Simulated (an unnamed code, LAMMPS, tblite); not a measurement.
# How well does each level of theory give the bulk modulus B0 of rock-salt KBr?

Reference value: 17.9 GPa (measured, 0 K, extrapolated to 0 K; as tabulated in Doll and Stoll (1998), arXiv:cond-mat/9801031).

```tsv
level (code)	value (GPa)	cell (Å³/atom)
ionic model catlow1977 (shell model, LAMMPS)	17.4	34.01
GFN2-xTB (tblite)	9.13	41.10
LDA (unnamed code)	20.3	32.33
PBE (unnamed code)	[?]	37.69
r²SCAN (unnamed code)	[?]	36.08
HSE06 (unnamed code)	14.2	37.03
PBE0 (unnamed code)	14.2	36.97
```

Complete the blanks.


- PBE (unnamed code), value (GPa): 13.5
- r²SCAN (unnamed code), value (GPa): 15.9

Differences against the reference: ionic model catlow1977 -2.8 %, GFN2-xTB -49 %, LDA +13.4 %, PBE -25 %, r²SCAN -11.2 %, HSE06 -21 %, PBE0 -21 %.

Leaving aside ionic model catlow1977 (such potentials are often fitted to it): Once the reference is moved by up to 5.3 % (a margin picked here for doubts on the reference and the settings, and for temperature and zero-point motion) and values within 1.7 % count as equal, the nearest can be r²SCAN (-11.2 %) or LDA (+13.4 %). Farthest off among them: GFN2-xTB (-49 %).

The measured value isn't corrected to a static lattice, so vibrations enter the comparison.  GFN2-xTB: the method was fitted mainly to molecules. GFN2-xTB: the run uses a supercell at the zone centre in place of a k mesh. Each level is taken at its own relaxed cell. Cutoffs and k meshes differ between the levels. The unnamed code's density-functional and Hartree–Fock values are scalar-relativistic unless marked +SOC, with PAW data made under PBE.

Empirical potentials (ionic model catlow1977) are fitted to chosen data: where that held the value shown, agreement is built in, and what lay outside the fit can be far off.

Differences are worked out from the printed values.
